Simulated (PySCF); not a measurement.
# F2: NMR shifts, electronic excitations and K edges in gas and solvents

Aim: compute the NMR shifts, electronic excitations and K edges of F2 (`FF`), and see what a dielectric continuum does where one was used.

Computed with PySCF 2.14.0, with density-fitted response routines of our own, on a single molecule, in the gas phase or a continuum. Atoms count from 0, in the outputs and in this text.

**Experimental background.**

From G. L. Stoychev, PhD thesis, Univ. Bonn 2021 (Stoychev, Auer, Izsak, Neese, JCTC 2018, 14, 619), for the gas: 19F shielding of F0, F1 -233.2 ppm.

From NIST CCCBDB Release 22 (SRD 101), experimental dipoles, for the gas: dipole moment 0 D.

From NIST CCCBDB Release 22 (SRD 101), experimental polarizabilities, for the gas: polarisability 1.16 Å³.

The runs below are set against these values where they give the same quantity.

### 1 The molecule as given

2 atoms, charge 0, multiplicity 1; geometry from: GFN2-xTB. The atoms were then displaced at random by about 0.01 Å, so the start is not that level's minimum.

Bonds of the start (Å): F0–F1 1.43.

### 2 Relaxing the molecule at PBE0-D3(BJ)/def2-SVP

The job: settings as JSON, then the geometry in Å.

```
{"job": {"xc": "PBE0", "basis": "def2-SVP", "d3": "d3bj", "grid": 1, "shake": 0.01, "kind": "geom"}, "charge": 0, "multiplicity": 1}
F      0.723480    -0.028390     0.001270
F     -0.705990    -0.000420    -0.013400
```

Run with:

```console
$ OMP_NUM_THREADS=1 python probes_run.py task.json out
```

This one command runs all jobs of the session in turn.

The log of the run:

```text
step   0  E = -199.15385901  max force = 0.035774
step   1  E = -199.13728287  max force = 0.165732
step   2  E = -199.15437844  max force = 0.037339
step   3  E = -199.15573238  max force = 0.005298
step   4  E = -199.15576827  max force = 0.000659
step   5  E = -199.15576919  max force = 0.000019
optimisation converged
```

Run time: 0.96 s. Hardware: 1 thread of Arm Neoverse V2, shared host.

The steps of the relaxation: (the energy doesn't fall at every step)

| step | energy from step 0 (eV) | largest force component (eV/Å) |
| --- | --- | --- |
| 0 | 0.0000 | 1.8396 |
| 1 | 0.4511 | 8.5223 |
| 2 | -0.0141 | 1.9200 |
| 3 | -0.0510 | 0.2724 |
| 4 | -0.0520 | 0.0339 |
| 5 | -0.0520 | 0.0010 |

The bond:

| bond | before (Å) | after (Å) | change (Å) |
| --- | --- | --- | --- |
| F0–F1 | 1.430 | 1.377 | -0.053 |

The final coordinates are the input of the step that follows.

| at the end point | value |
| --- | --- |
| point group (found at 0.08 Å tolerance) | Dinfh |
| rotational constants (GHz, main isotopes) | 28.073, 28.073 |
| dipole moment (D) | 0.00 |

### 3 NMR shieldings: PBE0/pcSseg-1 in chloroform

The job: settings as JSON, then the geometry in Å.

```
{"job": {"kind": "nmr", "xc": "PBE0", "basis": "pcSseg-1", "solvent": "chloroform", "pop": true}, "charge": 0, "multiplicity": 1}
F      0.696863    -0.028974     0.001658
F     -0.679373     0.000164    -0.013788
```

With the program's defaults for keys left out, this is: GIAO PBE0/pcSseg-1 NMR shielding, non-relativistic, IEF-PCM chloroform.

The log of the run:

```text
coarse grid: 2176 points
cycle   1  E = -199.2727780109  dE =  7.879e-02  |g| = 2.518e-01  |ddm| = 1.183e+00
cycle   2  E = -199.2792173540  dE = -6.439e-03  |g| = 1.211e-01  |ddm| = 1.393e-01
cycle   3  E = -199.2811314420  dE = -1.914e-03  |g| = 1.747e-02  |ddm| = 4.884e-02
cycle   4  E = -199.2811670978  dE = -3.566e-05  |g| = 4.947e-03  |ddm| = 9.533e-03
cycle   5  E = -199.2811701072  dE = -3.009e-06  |g| = 4.745e-05  |ddm| = 2.198e-03
final grid: 23208 points
cycle   6  E = -199.3030006682  dE = -4.787e-06  |g| = 6.273e-04  |ddm| = 3.682e-03
cycle   7  E = -199.3030006944  dE = -2.626e-08  |g| = 4.019e-04  |ddm| = 4.944e-04
cycle   8  E = -199.3030007142  dE = -1.980e-08  |g| = 5.699e-05  |ddm| = 1.959e-04
cycle   9  E = -199.3030007147  dE = -4.312e-10  |g| = 6.041e-06  |ddm| = 2.841e-05
converged SCF energy = -199.3030007147

GIAO shielding tensors (ppm)
atom      isotropic    diamagn.    paramagn.     s11        s22        s33       span
  0 F     -141.932     462.021    -603.953   -457.431   -457.429    489.064    946.495
  1 F     -141.932     462.021    -603.953   -457.431   -457.428    489.064    946.495
```

Wall time 0.43 s (1 thread of Arm Neoverse V2, shared host).

Shifts follow as δ = σ(reference) − σ, with reference shieldings (ppm) from runs at the same level and on the same kind of geometry: 19F CFCl3 179.6. The references are single molecules in the same continuum, so shifts against H2O, NH3, PH3, H3PO4 or CFCl3 are not on the usual liquid scales and can be off by tens of ppm. Atoms listed in one row are averaged.

| atoms | environment | σ (ppm) | δ (ppm) | measured |
| --- | --- | --- | --- | --- |
| F0, F1 | fluorine bonded to F | -141.9 | 321.6 | -233.2 (σ) |

Measured data from: gas; G. L. Stoychev, PhD thesis, Univ. Bonn 2021 (Stoychev, Auer, Izsak, Neese, JCTC 2018, 14, 619). (σ) marks an absolute shielding.

The run also stored atomic charges by several schemes (e):

| atoms | Mulliken | IAO | Hirshfeld | ESP fit |
| --- | --- | --- | --- | --- |
| F0, F1 | 0.00 | 0.00 | 0.00 | 0.00 |

Mayer bond orders: F0–F1 0.96.

### 4 Shielding tensors: PBE0/pcSseg-1 in methanol

The job: settings as JSON, then the geometry in Å.

```
{"job": {"kind": "nmr", "xc": "PBE0", "basis": "pcSseg-1", "solvent": "methanol", "pop": false}, "charge": 0, "multiplicity": 1}
F      0.696863    -0.028974     0.001658
F     -0.679373     0.000164    -0.013788
```

Method: GIAO PBE0/pcSseg-1 NMR shielding, non-relativistic, IEF-PCM methanol.

The log of the run:

```text
coarse grid: 2176 points
cycle   1  E = -199.2728198048  dE =  7.877e-02  |g| = 2.520e-01  |ddm| = 1.183e+00
cycle   2  E = -199.2793066905  dE = -6.487e-03  |g| = 1.204e-01  |ddm| = 1.395e-01
cycle   3  E = -199.2811988907  dE = -1.892e-03  |g| = 1.751e-02  |ddm| = 4.855e-02
cycle   4  E = -199.2812347369  dE = -3.585e-05  |g| = 4.882e-03  |ddm| = 9.527e-03
cycle   5  E = -199.2812376689  dE = -2.932e-06  |g| = 4.520e-05  |ddm| = 2.171e-03
final grid: 23208 points
cycle   6  E = -199.3030684765  dE = -4.788e-06  |g| = 6.270e-04  |ddm| = 3.683e-03
cycle   7  E = -199.3030685028  dE = -2.632e-08  |g| = 4.016e-04  |ddm| = 4.942e-04
cycle   8  E = -199.3030685226  dE = -1.978e-08  |g| = 5.700e-05  |ddm| = 1.958e-04
cycle   9  E = -199.3030685230  dE = -4.314e-10  |g| = 5.920e-06  |ddm| = 2.843e-05
converged SCF energy = -199.3030685230

GIAO shielding tensors (ppm)
atom      isotropic    diamagn.    paramagn.     s11        s22        s33       span
  0 F     -141.631     462.020    -603.651   -456.980   -456.978    489.064    946.044
  1 F     -141.631     462.020    -603.651   -456.980   -456.977    489.064    946.044
```

Run time: 0.25 s. Hardware: 1 thread of Arm Neoverse V2, shared host.

In short: δ F0 322.1 ppm (means over like atoms).

### 5 NMR shieldings: PBE0/pcSseg-1 in water

The job: settings as JSON, then the geometry in Å.

```
{"job": {"kind": "nmr", "xc": "PBE0", "basis": "pcSseg-1", "solvent": "water", "pop": false}, "charge": 0, "multiplicity": 1}
F      0.696863    -0.028974     0.001658
F     -0.679373     0.000164    -0.013788
```

Level: GIAO PBE0/pcSseg-1 NMR shielding, non-relativistic, IEF-PCM water.

The log of the run:

```text
coarse grid: 2176 points
cycle   1  E = -199.2728246069  dE =  7.876e-02  |g| = 2.520e-01  |ddm| = 1.183e+00
cycle   2  E = -199.2793167503  dE = -6.492e-03  |g| = 1.203e-01  |ddm| = 1.395e-01
cycle   3  E = -199.2812064701  dE = -1.890e-03  |g| = 1.751e-02  |ddm| = 4.852e-02
cycle   4  E = -199.2812423373  dE = -3.587e-05  |g| = 4.875e-03  |ddm| = 9.526e-03
cycle   5  E = -199.2812452608  dE = -2.924e-06  |g| = 4.496e-05  |ddm| = 2.168e-03
final grid: 23208 points
cycle   6  E = -199.3030760958  dE = -4.788e-06  |g| = 6.270e-04  |ddm| = 3.683e-03
cycle   7  E = -199.3030761221  dE = -2.633e-08  |g| = 4.016e-04  |ddm| = 4.942e-04
cycle   8  E = -199.3030761419  dE = -1.977e-08  |g| = 5.700e-05  |ddm| = 1.958e-04
cycle   9  E = -199.3030761423  dE = -4.318e-10  |g| = 5.906e-06  |ddm| = 2.843e-05
converged SCF energy = -199.3030761423

GIAO shielding tensors (ppm)
atom      isotropic    diamagn.    paramagn.     s11        s22        s33       span
  0 F     -141.598     462.020    -603.618   -456.930   -456.928    489.064    945.995
  1 F     -141.598     462.020    -603.618   -456.930   -456.928    489.064    945.995
```

It took 0.25 s on 1 thread of Arm Neoverse V2, shared host.

In short: δ F0 322.2 ppm (means over like atoms).

### 6 NMR shieldings: WP04/pcSseg-1 in chloroform

The job: settings as JSON, then the geometry in Å.

```
{"job": {"kind": "nmr", "xc": "WP04", "basis": "pcSseg-1", "solvent": "chloroform", "pop": false}, "charge": 0, "multiplicity": 1}
F      0.696863    -0.028974     0.001658
F     -0.679373     0.000164    -0.013788
```

Level: GIAO WP04/pcSseg-1 NMR shielding, non-relativistic, IEF-PCM chloroform.

The log of the run:

```text
coarse grid: 2176 points
cycle   1  E = -202.7400316290  dE =  9.285e-02  |g| = 3.694e-01  |ddm| = 1.178e+00
cycle   2  E = -202.7479354802  dE = -7.904e-03  |g| = 2.665e-01  |ddm| = 2.709e-01
cycle   3  E = -202.7565113756  dE = -8.576e-03  |g| = 3.157e-02  |ddm| = 1.237e-01
cycle   4  E = -202.7566465008  dE = -1.351e-04  |g| = 3.581e-03  |ddm| = 1.442e-02
cycle   5  E = -202.7566482842  dE = -1.783e-06  |g| = 6.645e-05  |ddm| = 1.373e-03
final grid: 23208 points
cycle   6  E = -202.7853863632  dE = -4.145e-06  |g| = 5.421e-04  |ddm| = 4.154e-03
cycle   7  E = -202.7853863762  dE = -1.303e-08  |g| = 5.137e-04  |ddm| = 4.785e-04
cycle   8  E = -202.7853864091  dE = -3.292e-08  |g| = 2.157e-05  |ddm| = 2.195e-04
cycle   9  E = -202.7853864091  dE = -4.911e-11  |g| = 7.913e-06  |ddm| = 1.077e-05
converged SCF energy = -202.7853864091

GIAO shielding tensors (ppm)
atom      isotropic    diamagn.    paramagn.     s11        s22        s33       span
  0 F     -201.904     465.062    -666.965   -548.749   -548.748    491.785   1040.534
  1 F     -201.904     465.062    -666.965   -548.749   -548.748    491.785   1040.534
```

It took 0.27 s on 1 thread of Arm Neoverse V2, shared host.

Key values: δ F0 381.9 ppm (means over like atoms).

### 7 Shielding tensors: wB97X-D/pcSseg-1 in chloroform

The job: settings as JSON, then the geometry in Å.

```
{"job": {"kind": "nmr", "xc": "wB97X-D", "basis": "pcSseg-1", "solvent": "chloroform", "pop": false}, "charge": 0, "multiplicity": 1}
F      0.696863    -0.028974     0.001658
F     -0.679373     0.000164    -0.013788
```

Level: GIAO wB97X-D/pcSseg-1 NMR shielding, non-relativistic, IEF-PCM chloroform.

The log of the run:

```text
coarse grid: 2176 points
cycle   1  E = -199.3987796222  dE =  1.527e-02  |g| = 3.046e-01  |ddm| = 1.179e+00
cycle   2  E = -199.4112074482  dE = -1.243e-02  |g| = 1.310e-01  |ddm| = 1.786e-01
cycle   3  E = -199.4131841836  dE = -1.977e-03  |g| = 1.690e-02  |ddm| = 4.457e-02
cycle   4  E = -199.4132159172  dE = -3.173e-05  |g| = 6.173e-03  |ddm| = 9.122e-03
cycle   5  E = -199.4132208050  dE = -4.888e-06  |g| = 3.476e-04  |ddm| = 2.999e-03
final grid: 23208 points
cycle   6  E = -199.4348214076  dE = -1.331e-05  |g| = 3.269e-03  |ddm| = 9.213e-03
cycle   7  E = -199.4348222674  dE = -8.598e-07  |g| = 2.293e-03  |ddm| = 2.293e-03
cycle   8  E = -199.4348228853  dE = -6.179e-07  |g| = 8.630e-05  |ddm| = 9.735e-04
cycle   9  E = -199.4348228868  dE = -1.438e-09  |g| = 2.323e-05  |ddm| = 6.604e-05
cycle  10  E = -199.4348228869  dE = -8.677e-11  |g| = 2.062e-06  |ddm| = 1.178e-05
converged SCF energy = -199.4348228869

GIAO shielding tensors (ppm)
atom      isotropic    diamagn.    paramagn.     s11        s22        s33       span
  0 F     -143.370     462.229    -605.599   -459.648   -459.640    489.177    948.824
  1 F     -143.370     462.229    -605.599   -459.647   -459.640    489.177    948.824
```

Wall time 0.3 s (1 thread of Arm Neoverse V2, shared host).

This run: δ F0 332.8 ppm (means over like atoms).

(Part 1 of 2 ends here.)
